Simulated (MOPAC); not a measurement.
Job for MOPAC: PM3 on C2H6O (SMILES COC).

```
PM3 1SCF PRECISE CHARGE=0 THREADS=1
C2H6O

C      1.10561283 1     0.23482959 1     3.26493170 1
O     -0.27921424 1     0.46007353 1     3.12013693 1
C     -1.03414414 1    -0.72397028 1     3.25101849 1
H      1.48078222 1    -0.45625967 1     2.49901256 1
H      1.34158919 1    -0.17933082 1     4.25400813 1
H      1.60592007 1     1.19540262 1     3.15233346 1
H     -0.75649123 1    -1.46216830 1     2.48746194 1
H     -2.08253922 1    -0.45841556 1     3.12396680 1
H     -0.89621450 1    -1.17839975 1     4.24096790 1
```

Program output:

```
*******************************************************************************
 **                                                                           **
 **                              MOPAC v23.2.5                                **
 **                                                                           **
 *******************************************************************************
 ** MOPAC's Digital Object Identifier: https://doi.org/10.5281/zenodo.6511958 **
 **                                                                           **
 ** Please cite the open-source release paper for use of this MOPAC version:  **
 ** J. E. Moussa and J. J. P. Stewart (2026)                                  **
 ** MOPAC: An open-source semiempirical molecular orbital program             **
 ** J. Open Source Softw., 11(119), 8025, https://doi.org/10.21105/joss.08025 **
 *******************************************************************************

                              PM3 CALCULATION RESULTS

 *******************************************************************************
 *  PM3        - The PM3 Hamiltonian to be used
 *
 *
 *
 *                 CHARGE ON SYSTEM = 0
 *
 *
 *
 *  PRECISE    - TIGHTER CRITERIA TO BE USED
 *  1SCF       - DO 1 SCF AND THEN STOP
 *  THREADS=1  - MULTI-THREADING NOT USED
 *  T=         - A TIME OF 172800.0 SECONDS REQUESTED
 *  DUMP=N     - RESTART FILE WRITTEN EVERY 7200.0 SECONDS REQUESTED
 *******************************************************************************
PM3 1SCF PRECISE CHARGE=0 THREADS=1
 C2H6O

   ATOM   CHEMICAL          X               Y               Z
  NUMBER   SYMBOL      (ANGSTROMS)     (ANGSTROMS)     (ANGSTROMS)

     1       C          1.10561283  *   0.23482959  *   3.26493170  *
     2       O         -0.27921424  *   0.46007353  *   3.12013693  *
     3       C         -1.03414414  *  -0.72397028  *   3.25101849  *
     4       H          1.48078222  *  -0.45625967  *   2.49901256  *
     5       H          1.34158919  *  -0.17933082  *   4.25400813  *
     6       H          1.60592007  *   1.19540262  *   3.15233346  *
     7       H         -0.75649123  *  -1.46216830  *   2.48746194  *
     8       H         -2.08253922  *  -0.45841556  *   3.12396680  *
     9       H         -0.89621450  *  -1.17839975  *   4.24096790  *



          CARTESIAN COORDINATES

    NO.       ATOM           X           Y           Z

     1         C          1.1056      0.2348      3.2649
     2         O         -0.2792      0.4601      3.1201
     3         C         -1.0341     -0.7240      3.2510
     4         H          1.4808     -0.4563      2.4990
     5         H          1.3416     -0.1793      4.2540
     6         H          1.6059      1.1954      3.1523
     7         H         -0.7565     -1.4622      2.4875
     8         H         -2.0825     -0.4584      3.1240
     9         H         -0.8962     -1.1784      4.2410

  H: (PM3): J. J. P. STEWART, J. COMP. CHEM. 10, 209 (1989).
  C: (PM3): J. J. P. STEWART, J. COMP. CHEM. 10, 209 (1989).
  O: (PM3): J. J. P. STEWART, J. COMP. CHEM. 10, 209 (1989).

           Empirical Formula: C2 H6 O  =     9 atoms



      MOLECULAR POINT GROUP   :   C2v


      RHF CALCULATION, NO. OF DOUBLY OCCUPIED LEVELS = 10


 -------------------------------------------------------------------------------
 PM3 1SCF PRECISE CHARGE=0 THREADS=1
 C2H6O



     1SCF WAS SPECIFIED, SO BFGS WAS NOT USED
     SCF FIELD WAS ACHIEVED


                              PM3 CALCULATION
                                                       MOPAC v23.2.5 Linux




          FINAL HEAT OF FORMATION =        -47.76779 KCAL/MOL =    -199.86041 KJ/MOL


          COSMO AREA              =         88.37 SQUARE ANGSTROMS
          COSMO VOLUME            =         70.53 CUBIC ANGSTROMS

          IONIZATION POTENTIAL    =         10.708296 EV
          HOMO LUMO ENERGIES (EV) =        -10.708  3.099
          NO. OF FILLED LEVELS    =         10
          MOLECULAR WEIGHT        =         46.0688         POINT GROUP:  C2v

          MOLECULAR DIMENSIONS (Angstroms)

            Atom       Atom       Distance
            H     8    H     6     4.04236
            H     9    H     4     1.78693
            H     7    O     2     1.42503


          SCF CALCULATIONS        =          1





   ATOM   CHEMICAL          X               Y               Z
  NUMBER   SYMBOL      (ANGSTROMS)     (ANGSTROMS)     (ANGSTROMS)

     1       C          1.10561283  *   0.23482959  *   3.26493170  *
     2       O         -0.27921424  *   0.46007353  *   3.12013693  *
     3       C         -1.03414414  *  -0.72397028  *   3.25101849  *
     4       H          1.48078222  *  -0.45625967  *   2.49901256  *
     5       H          1.34158919  *  -0.17933082  *   4.25400813  *
     6       H          1.60592007  *   1.19540262  *   3.15233346  *
     7       H         -0.75649123  *  -1.46216830  *   2.48746194  *
     8       H         -2.08253922  *  -0.45841556  *   3.12396680  *
     9       H         -0.89621450  *  -1.17839975  *   4.24096790  *

                             CARTESIAN COORDINATES

   1    C        1.105612830     0.234829590     3.264931700
   2    O       -0.279214240     0.460073530     3.120136930
   3    C       -1.034144140    -0.723970280     3.251018490
   4    H        1.480782220    -0.456259670     2.499012560
   5    H        1.341589190    -0.179330820     4.254008130
   6    H        1.605920070     1.195402620     3.152333460
   7    H       -0.756491230    -1.462168300     2.487461940
   8    H       -2.082539220    -0.458415560     3.123966800
   9    H       -0.896214500    -1.178399750     4.240967900


           Empirical Formula: C2 H6 O  =     9 atoms



      MOLECULAR POINT GROUP   :   C2v


                  EIGENVALUES
 -38.68070 -28.04114 -25.66295 -16.98835 -16.61314 -16.58468 -13.38760 -12.92669
 -12.61843 -10.70830   3.09925   3.68398   3.95442   4.19815   4.29026   4.29394
   4.47734   5.87322


              NET ATOMIC CHARGES AND DIPOLE CONTRIBUTIONS

  ATOM NO.   TYPE          CHARGE      No. of ELECS.   s-Pop       p-Pop
    1          C           0.055154        3.9448     1.13178     2.81306
    2          O          -0.259582        6.2596     1.85152     4.40806
    3          C           0.055182        3.9448     1.13175     2.81306
    4          H           0.014923        0.9851     0.98508
    5          H           0.014963        0.9850     0.98504
    6          H           0.044785        0.9552     0.95522
    7          H           0.014869        0.9851     0.98513
    8          H           0.044810        0.9552     0.95519
    9          H           0.014897        0.9851     0.98510
 DIPOLE           X         Y         Z       TOTAL
 POINT-CHG.     0.349    -0.779     0.153     0.867
 HYBRID         0.169    -0.378     0.074     0.421
 SUM            0.518    -1.158     0.226     1.288


          ATOMIC ORBITAL ELECTRON POPULATIONS

     Atom    s        px        py        pz
    1  C   1.13178   0.84125   0.99515   0.97666
    2  O   1.85152   1.16542   1.30184   1.94081
    3  C   1.13175   0.94913   0.88692   0.97701
    4  H   0.98508
    5  H   0.98504
    6  H   0.95522
    7  H   0.98513
    8  H   0.95519
    9  H   0.98510

 **********************
 *                    *
 * JOB ENDED NORMALLY *
 *                    *
 **********************




 == MOPAC DONE ==
```

The run finished.

Cost: very roughly 0.020 core-seconds.
